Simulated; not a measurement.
# H₃S+ (triplet): the correlation ladder at scale of all distances = 1.766, 6-31G, part 2 of 2

Gaussian basis; 6-31G, core rule «outside noble gas», up to 5 orbitals frozen.

### Step 11. CCSDTQ on UHF

File in.yaml:

```yaml
crystal:
  periodic: [false, false, false]
  atoms:
    - {symbol: S, position_ang: [0.000000, -0.069058, 0.000000]}
    - {symbol: H, position_ang: [0.000000, 2.328252, 0.000000]}
    - {symbol: H, position_ang: [0.000000, -0.065683, 2.684544]}
    - {symbol: H, position_ang: [0.000000, -0.065683, -2.684544]}
basis:
  gaussian: {orbitals: 6-31G}
total_charge: 1
magnetization: {spin_polarized: true, initial_magnetization: 2}
correlation: {method: ccsdtq, electrons: outside_noble_gas}
```

On the command line:

```sh
$ dft run in.yaml --threads 1 --pin off --events-out ev --progress --plain --max-ram 2393MiB
```

Standard output (excerpt; [...] marks lines left out):

```text
Functional definition: HF
  name "HF"
  cite "Fock, Z. Phys. 61, 126 (1930) doi:10.1007/BF01340294"
  parent pbe
[...]
382 factors; integrals over basis functions are off by at most 6.9e-8 eV
[...]
mean field -10847.52839642 eV, -398.6393158496 hartree, gradient 3.9e-6 eV, S^2 3.735452; 30 other end points of the search recorded, 0 dependent functions left out
determinant -10847.52839642 eV, -398.6393158496 hartree, with singles and doubles -10848.17104496 eV, -398.6629327477 hartree
determinant -10847.15660463 eV, -398.6256527534 hartree, with singles and doubles -10847.58570842 eV, -398.6414220266 hartree
determinant -10846.50623894 eV, -398.6017522549 hartree, with singles and doubles -10848.11534101 eV, -398.6608856656 hartree
determinant -10846.41327398 eV, -398.5983358556 hartree, with singles and doubles -10848.10714754 eV, -398.6605845608 hartree
[...]
determinant -10845.80549587 eV, -398.5760004221 hartree, with singles and doubles -10847.75530849 eV, -398.6476547145 hartree
determinant -10845.37929864 eV, -398.5603379628 hartree, with singles and doubles -10848.13444044 eV, -398.6615875565 hartree
determinant -10845.37929864 eV, -398.5603379628 hartree, with singles and doubles -10848.65823498 eV, -398.6808366510 hartree
5 core orbitals not correlated: weight in the atoms' cores, before any rotation towards them, 1.000 or more for the frozen orbitals, at most 0.000 for the correlated occupied ones
reference -10847.52839642 eV, -398.6393158496 hartree; 5, 3 occupied and 9, 11 virtual orbitals, 382 factors
second order -0.32168083 eV of doubles, -0.00000000 eV of singles
cycle   1  -0.40413104 eV  change   -8.2e-2 eV  update   3.4e-2
[...]
cycle  30  -1.06545865 eV  change    1.4e-7 eV  update   1.2e-7
WARN: these amplitudes may be one of several solutions (largest doubles amplitude 0.70, level shift 0.00 eV)
Total energy: -10848.59385507 eV, -398.6784707327 hartree
```

It took 55 s on 1 thread of AMD EPYC 7B13, shared host.

From the report: ⟨S²⟩ of the determinant 3.735 (pure triplet: 2.00); correlation -1.0655 eV; T1 0.137; largest double amplitude 0.70. The determinant of CCSDTQ (⟨S²⟩ 3.74) is far from a pure spin state, so its energy mixes those of several spin states; high orders of coupled cluster remove much of that, low ones don't. The report flags that the cluster equations may have other roots.

### Step 12. CASSCF and MRCISD+Q, 4 electrons in 4 orbitals

in.yaml, as its differences from that of step 11:

```diff
@@ -10,3 +10,3 @@
 total_charge: 1
-magnetization: {spin_polarized: true, initial_magnetization: 2}
-correlation: {method: ccsdtq, electrons: outside_noble_gas}
+magnetization: {spin_polarized: false, initial_magnetization: 2}
+correlation: {method: fic_mrcisd_q, electrons: outside_noble_gas, active_space: {window: {electrons: 4, orbitals: 4}}}
```

The command is unchanged.

Standard output (excerpt; [...] marks lines left out):

```text
Functional definition: HF
  name "HF"
  cite "Fock, Z. Phys. 61, 126 (1930) doi:10.1007/BF01340294"
  parent pbe
[...]
236 factors; integrals over basis functions are off by at most 1.9e-4 eV
[...]
mean field -10843.97754845 eV, -398.5088245935 hartree, gradient 1.9e-6 eV, S^2 2.000000; 18 other end points of the search recorded, 0 dependent functions left out
reference -10843.97754845 eV, -398.5088245935 hartree; 10, 8 occupied and 9, 11 virtual orbitals, 236 factors
state -10846.21344447 eV, -398.5909922567 hartree
contracted CI cycle   1: correlation 0.00000000 eV, 0.0000000000 hartree, residual 6.88e0 eV
contracted CI cycle   2: correlation -1.69386107 eV, -0.0622482461 hartree, residual 2.62e0 eV
contracted CI cycle   3: correlation -2.10669763 eV, -0.0774197098 hartree, residual 1.77e0 eV
contracted CI cycle   4: correlation -2.21070406 eV, -0.0812418756 hartree, residual 6.05e-1 eV
[...]
contracted CI cycle  11: correlation -2.58959903 eV, -0.0951660092 hartree, residual 2.67e-2 eV
contracted CI cycle  12: correlation -2.58962869 eV, -0.0951670989 hartree, residual 1.08e-2 eV
contracted CI cycle  13: correlation -2.58963327 eV, -0.0951672674 hartree, residual 4.90e-3 eV
contracted CI cycle  14: correlation -2.58963403 eV, -0.0951672954 hartree, residual 1.74e-3 eV
contracted CI cycle  15: correlation -2.58963415 eV, -0.0951672997 hartree, residual 7.12e-4 eV
state -10845.72812081 eV, -398.5731569410 hartree; corrected -10849.66840318 eV, -398.7179596475 hartree
state -10845.72812081 eV, -398.5731569410 hartree; corrected -10849.66840318 eV, -398.7179596475 hartree
the orbitals are reached from a further start. From the first start the search ends at -10845.56502825 eV, -398.5671634001 hartree
WARN: the results are in doubt because another end's mean lies 0.485 eV lower, and its corrected mean 0.573 eV higher
Total energy: -10849.66840318 eV, -398.7179596475 hartree
In doubt: another end's mean lies 0.485 eV lower, and its corrected mean 0.573 eV higher
```

Wall time 2.4 s (1 thread of AMD EPYC 7B13, shared host).

From the report: 18 determinants; active occupations 1.62, 1.00, 1.00, 0.38. Mind the lines of doubt at the end of the log.

### Step 13. CASSCF and NEVPT2, 4 electrons in 4 orbitals

in.yaml, as its differences from that of step 12:

```diff
@@ -11,2 +11,2 @@
 magnetization: {spin_polarized: false, initial_magnetization: 2}
-correlation: {method: fic_mrcisd_q, electrons: outside_noble_gas, active_space: {window: {electrons: 4, orbitals: 4}}}
+correlation: {method: sc_nevpt2, electrons: outside_noble_gas, active_space: {window: {electrons: 4, orbitals: 4}}}
```

The command is unchanged.

Standard output (excerpt; [...] marks lines left out):

```text
Functional definition: HF
  name "HF"
  cite "Fock, Z. Phys. 61, 126 (1930) doi:10.1007/BF01340294"
  parent pbe
[...]
236 factors; integrals over basis functions are off by at most 1.9e-4 eV
[...]
mean field -10843.97754845 eV, -398.5088245935 hartree, gradient 1.9e-6 eV, S^2 2.000000; 18 other end points of the search recorded, 0 dependent functions left out
reference -10843.97754845 eV, -398.5088245935 hartree; 10, 8 occupied and 9, 11 virtual orbitals, 236 factors
state -10846.21344447 eV, -398.5909922567 hartree
state -10846.21344447 eV, -398.5909922567 hartree; corrected -10847.54804773 eV, -398.6400380220 hartree
state -10845.56503472 eV, -398.5671636378 hartree
state -10845.56503472 eV, -398.5671636378 hartree; corrected -10846.20925516 eV, -398.5908383024 hartree
state -10846.21344447 eV, -398.5909922567 hartree; corrected -10847.54804773 eV, -398.6400380220 hartree
state -10845.22572770 eV, -398.5546943348 hartree
state -10845.22572770 eV, -398.5546943348 hartree; corrected -10845.87760686 eV, -398.5786504522 hartree
state -10846.21344447 eV, -398.5909922567 hartree; corrected -10847.54804773 eV, -398.6400380220 hartree
state -10845.72812081 eV, -398.5731569410 hartree
state -10845.72812081 eV, -398.5731569410 hartree; corrected -10847.15818076 eV, -398.6257106751 hartree
state -10846.21344447 eV, -398.5909922567 hartree; corrected -10847.54804773 eV, -398.6400380220 hartree
the orbitals are reached from a further start. From the first start the search ends at -10845.56502825 eV, -398.5671634001 hartree
Total energy: -10847.54804773 eV, -398.6400380220 hartree
```

Wall time 1.1 s (1 thread of AMD EPYC 7B13, shared host).

From the report: 10 determinants; active occupations 1.46, 1.00, 1.00, 0.54.

### Step 14. CASSCF and MRCISD+Q, 8 electrons in 7 orbitals

in.yaml, as its differences from that of step 13:

```diff
@@ -11,2 +11,2 @@
 magnetization: {spin_polarized: false, initial_magnetization: 2}
-correlation: {method: sc_nevpt2, electrons: outside_noble_gas, active_space: {window: {electrons: 4, orbitals: 4}}}
+correlation: {method: fic_mrcisd_q, electrons: outside_noble_gas, active_space: {window: {electrons: 8, orbitals: 7}, shells: [{species: H, l: s, shell: 1}, {species: S, l: s, shell: 3}, {species: S, l: p, shell: 3}]}}
```

Launched as before.

Standard output (excerpt; [...] marks lines left out):

```text
Functional definition: HF
  name "HF"
  cite "Fock, Z. Phys. 61, 126 (1930) doi:10.1007/BF01340294"
  parent pbe
[...]
382 factors; integrals over basis functions are off by at most 6.9e-8 eV
[...]
mean field -10843.97770051 eV, -398.5088301818 hartree, gradient 1.8e-6 eV, S^2 2.000000; 18 other end points of the search recorded, 0 dependent functions left out
reference -10843.97770051 eV, -398.5088301818 hartree; 10, 8 occupied and 9, 11 virtual orbitals, 382 factors
state -10848.15316562 eV, -398.6622756942 hartree
contracted CI cycle   1: correlation 0.00000000 eV, 0.0000000000 hartree, residual 4.43e0 eV
contracted CI cycle   2: correlation -0.41313853 eV, -0.0151825610 hartree, residual 8.04e-1 eV
contracted CI cycle   3: correlation -0.42741505 eV, -0.0157072132 hartree, residual 1.35e-1 eV
contracted CI cycle   4: correlation -0.42782697 eV, -0.0157223513 hartree, residual 2.63e-2 eV
contracted CI cycle   5: correlation -0.42784245 eV, -0.0157229199 hartree, residual 4.92e-3 eV
contracted CI cycle   6: correlation -0.42784294 eV, -0.0157229381 hartree, residual 1.15e-3 eV
state -10848.15316562 eV, -398.6622756942 hartree; corrected -10848.58538057 eV, -398.6781593005 hartree
Total energy: -10848.58538057 eV, -398.6781593005 hartree
Checks for a lower state left out: starts, orbital_swaps
```

Run time: 1.2 s. Hardware: 1 thread of AMD EPYC 7B13, shared host.

From the report: 304 determinants; active occupations 2.00, 1.61, 1.46, 1.00, 1.00, 0.54, 0.39.

### Step 15. CASSCF and NEVPT2, 8 electrons in 7 orbitals

File in.yaml:

```yaml
crystal:
  periodic: [false, false, false]
  atoms:
    - {symbol: S, position_ang: [0.000000, -0.069058, 0.000000]}
    - {symbol: H, position_ang: [0.000000, 2.328252, 0.000000]}
    - {symbol: H, position_ang: [0.000000, -0.065683, 2.684544]}
    - {symbol: H, position_ang: [0.000000, -0.065683, -2.684544]}
basis:
  gaussian: {orbitals: 6-31G}
total_charge: 1
magnetization: {spin_polarized: false, initial_magnetization: 2}
correlation: {method: sc_nevpt2, electrons: outside_noble_gas, active_space: {window: {electrons: 8, orbitals: 7}, shells: [{species: H, l: s, shell: 1}, {species: S, l: s, shell: 3}, {species: S, l: p, shell: 3}]}}
```

Same command.

Standard output (excerpt; [...] marks lines left out):

```text
Functional definition: HF
  name "HF"
  cite "Fock, Z. Phys. 61, 126 (1930) doi:10.1007/BF01340294"
  parent pbe
[...]
382 factors; integrals over basis functions are off by at most 6.9e-8 eV
[...]
mean field -10843.97770051 eV, -398.5088301818 hartree, gradient 1.8e-6 eV, S^2 2.000000; 18 other end points of the search recorded, 0 dependent functions left out
reference -10843.97770051 eV, -398.5088301818 hartree; 10, 8 occupied and 9, 11 virtual orbitals, 382 factors
state -10848.15316562 eV, -398.6622756942 hartree
state -10848.15316562 eV, -398.6622756942 hartree; corrected -10848.46597763 eV, -398.6737713236 hartree
Total energy: -10848.46597763 eV, -398.6737713236 hartree
Checks for a lower state left out: starts, orbital_swaps
```

It took 0.75 s on 1 thread of AMD EPYC 7B13, shared host.

From the report: 304 determinants; active occupations 2.00, 1.61, 1.46, 1.00, 1.00, 0.54, 0.39.

### Step 16. Full CI

in.yaml, as its differences from that of step 15:

```diff
@@ -11,2 +11,2 @@
 magnetization: {spin_polarized: false, initial_magnetization: 2}
-correlation: {method: sc_nevpt2, electrons: outside_noble_gas, active_space: {window: {electrons: 8, orbitals: 7}, shells: [{species: H, l: s, shell: 1}, {species: S, l: s, shell: 3}, {species: S, l: p, shell: 3}]}}
+correlation: {method: fci, electrons: outside_noble_gas}
```

The command is unchanged.

Standard output (excerpt; [...] marks lines left out):

```text
Functional definition: HF
  name "HF"
  cite "Fock, Z. Phys. 61, 126 (1930) doi:10.1007/BF01340294"
  parent pbe
[...]
382 factors; integrals over basis functions are off by at most 6.9e-8 eV
[...]
mean field -10843.97770051 eV, -398.5088301818 hartree, gradient 1.8e-6 eV, S^2 2.000000; 18 other end points of the search recorded, 0 dependent functions left out
[...]
determinant -10843.97770051 eV, -398.5088301818 hartree, with singles and doubles -10846.48720985 eV, -398.6010529490 hartree
determinant -10843.31137593 eV, -398.4843432048 hartree, with singles and doubles -10845.64002746 eV, -398.5699195704 hartree
determinant -10843.16044722 eV, -398.4787966773 hartree, with singles and doubles -10847.10228188 eV, -398.6236564291 hartree
determinant -10842.02306023 eV, -398.4369984762 hartree, with singles and doubles -10845.22003840 eV, -398.5544852569 hartree
determinant -10841.96034659 eV, -398.4346937924 hartree, with singles and doubles -10844.56505291 eV, -398.5304149841 hartree
determinant -10841.86131300 eV, -398.4310543753 hartree, with singles and doubles -10845.05695710 eV, -398.5484921299 hartree
determinant -10843.16044722 eV, -398.4787966773 hartree, with singles and doubles -10849.14849310 eV, -398.6988533043 hartree
unrestricted determinant -10846.50623894 eV, -398.6017522549 hartree, S^2 3.5381
5 core orbitals not correlated: weight in the atoms' cores, before any rotation towards them, 1.000 or more for the frozen orbitals, at most 0.000 for the correlated occupied ones
reference -10843.97770051 eV, -398.5088301818 hartree; 5, 3 occupied and 9, 11 virtual orbitals, 382 factors
state -10848.59434203 eV, -398.6784886282 hartree
5 core orbitals not correlated: weight in the atoms' cores, before any rotation towards them, 1.000 or more for the frozen orbitals, at most 0.000 for the correlated occupied ones
state -10848.59658896 eV, -398.6785712015 hartree
Total energy: -10848.59658896 eV, -398.6785712015 hartree
```

Wall time 4.6 s (1 thread of AMD EPYC 7B13, shared host).

From the report: 247,200 determinants, symmetry B1.

### Step 17. Natural occupations

Natural occupations of the FCI state about the gap (report; correlated orbitals 1 to 10): 1.991, 1.636, 1.499, 1.000, 0.998, 0.499, 0.363, 0.005, 0.004, 0.003. The count of effectively unpaired electrons, Σ n²(2 − n)², is 3.83; a single determinant of this spin has 2.

### Step 18. All levels against the top one

The yardstick is full CI for this spin, exact in this basis with these frozen cores. Rows without a time are mean-field rows or come out of runs for another level: lower rungs of the coupled-cluster runs, CASSCF and MRCISD of the multireference runs, or the Hartree-Fock search.

Differences are taken before rounding.

| method | energy from the lowest ROHF (meV) | from FCI (meV) | time |
| --- | --- | --- | --- |
| UHF | -3550.7 | +1068.4 |  |
| RMP2 | -2579.5 | +2039.6 |  |
| UMP2 | -3872.4 | +746.7 |  |
| CISD | -3053.1 | +1565.9 | 0.82 s |
| RCCSD | -4897.4 | -278.3 |  |
| UCCSD | -4434.5 | +184.5 |  |
| RCCSD(T) | -5608.6 | -989.5 | 2.8 s |
| UCCSD(T) | -4519.7 | +99.3 | 6 s |
| BCCD(T) | -7338.8 | -2719.8 | 3.4 s |
| RCCSDT | -4655.1 | -36.0 |  |
| UCCSDT | -4571.9 | +47.2 |  |
| CISDTQ | -4589.9 | +29.2 | 1.8 s |
| RCCSDT(Q) | -4165.6 | +453.5 | 8 s |
| UCCSDT(Q) | -4595.2 | +23.9 | 12 s |
| RCCSDTQ | -4625.7 | -6.7 | 47 s |
| UCCSDTQ | -4616.3 | +2.7 | 55 s |
| CASSCF pair | -2235.9 | +2383.1 |  |
| NEVPT2 pair | -3570.5 | +1048.5 | 1.1 s |
| CASSCF valence | -4175.6 | +443.4 |  |
| NEVPT2 valence | -4488.4 | +130.6 | 0.75 s |
| MRCISD valence | -4603.5 | +15.6 |  |
| MRCISD+Q valence | -4607.8 | +11.2 | 1.2 s |
| FCI | -4619.0 | 0 | 4.6 s |

Among the levels timed on like hardware and quicker than the yardstick, those that no quicker one beats, quickest first: NEVPT2 valence (0.75 s, +130.6 meV); MRCISD+Q valence (1.2 s, +11.2 meV).

Not comparable, so not listed: CASSCF and MRCISD+Q, 4 electrons in 4 orbitals (they don't share determinant, frozen orbitals or solution with the rows shown, or repeat one).

Left out of the table: ROHF (another determinant or state than the rows shown).

CASSCF pair lies 1.31 eV above UHF, so part of its miss isn't dynamic correlation: the space may lack open shells that UHF holds, or stand on another state.

The program flags RCCSD(T), UCCSD(T), BCCD(T), RCCSDT(Q), UCCSDT(Q), RCCSDTQ, UCCSDTQ as in doubt (see the logs), so those rows may rest on another solution.

### Step 19. Results

What follows sums up all 2 parts.

| quantity | value |
| --- | --- |
| FCI from the ROHF energy | -4.6190 eV |
| RMP2 from FCI | +2039.6 meV |
| UMP2 from FCI | +746.7 meV |
| RCCSD from FCI | -278.3 meV |
| RCCSD(T) from FCI | -989.5 meV |
| UCCSD(T) from FCI | +99.3 meV |
| RCCSDT(Q) from FCI | +453.5 meV |
| UCCSDT(Q) from FCI | +23.9 meV |
| NEVPT2 pair from FCI | +1048.5 meV |
| NEVPT2 valence from FCI | +130.6 meV |
| MRCISD+Q valence from FCI | +11.2 meV |
| levels within 1 kcal/mol (43 meV) | RCCSDT, CISDTQ, UCCSDT(Q), RCCSDTQ, UCCSDTQ, MRCISD valence, MRCISD+Q valence |
| T1 diagnostic | 0.160 |
| effectively unpaired electrons | 3.83 |

In words: RCCSD(T) misses by -989.5 meV, 21.4 % of the correlation energy. CCSD(T) misses by -989.5 meV on the restricted determinant and by +99.3 meV on the unrestricted one; the two need not hold the same state or core. RCCSD, RCCSD(T), BCCD(T), RCCSDT, RCCSDTQ fall below full CI, which methods that aren't variational can do. The occupations show strong static correlation (3.8 unpaired electrons where one determinant has 2). Of the multireference levels listed MRCISD+Q valence comes nearest in total energy (+11.2 meV), which doesn't show that its space is the better one. Coupled cluster took another determinant than the lowest Hartree-Fock one. These misses are within one basis, not against nature; the frozen cores of restricted and unrestricted runs differ, which can shift their rows.

Levels on UHF freeze UHF's core orbitals, full CI those of ROHF, so the U rows can settle a little off it for that reason alone.


With open shells the CI space here admits some higher excitations, so it is larger than plain CISD.

MRCISD+Q valence reaches 11.2 meV from the reference in 1.2 s, where FCI took 4.6 s; the quickest level in the cost chart, NEVPT2 valence, takes 0.75 s and misses by 130.6 meV.
